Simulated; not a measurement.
System: rock-salt EuTe. Method: r²SCAN+rVV10 (plane waves, PAW).

Run with plane-wave cutoff 560 eV, 14×14×14 k mesh, Fermi–Dirac smearing 0.05 eV, spin-polarised with parallel moments, scalar-relativistic PAW data made under PBE.

Energies at three volumes about the minimum:

```json
[
 {"V (Å³/atom)": "33.735", "E − E_lowest (meV/atom)": "1.67"},
 {"V (Å³/atom)": "34.424", "E − E_lowest (meV/atom)": "0.00"},
 {"V (Å³/atom)": "35.112", "E − E_lowest (meV/atom)": "1.56"}
]
```

### Question
Fit a parabola by hand: where is the minimum, and what is the bulk modulus?

### Answer
Slopes: (0.00 − 1.67)/(34.424 − 33.735) = -2.424 and (1.56 − 0.00)/(35.112 − 34.424) = 2.267 meV/Å³. Curvature E″ = 2 × (2.267 − (-2.424))/(35.112 − 33.735) = 6.813 meV/Å⁶. From the middle of the first interval, the slope vanishes at V0 = 34.0795 − (-2.424)/6.813 = 34.435 Å³/atom. B = V0 E″ = 34.435 × 6.813 meV/Å³ × 0.1602 GPa per meV/Å³ = 37.6 GPa. The full Birch–Murnaghan fit to all volumes gives V0 = 34.423 Å³/atom and B0 = 37.6 GPa.

Measured, for comparison: equilibrium volume per atom 35.90 Å³/atom (temperature not stated, no zero-point or thermal correction; as tabulated in Söllinger et al. (2010), arXiv:0907.3836). Computed (rounded) less measured: equilibrium volume per atom -4.1 %.

Note: the parallel moments were assumed, whereas real EuTe orders antiferromagnetically at low temperature. The 4f shell is treated without U or exact exchange, and the run comes out metallic, whereas real EuTe is a semiconductor.

The program is a quantum-chemistry and plane-wave code.
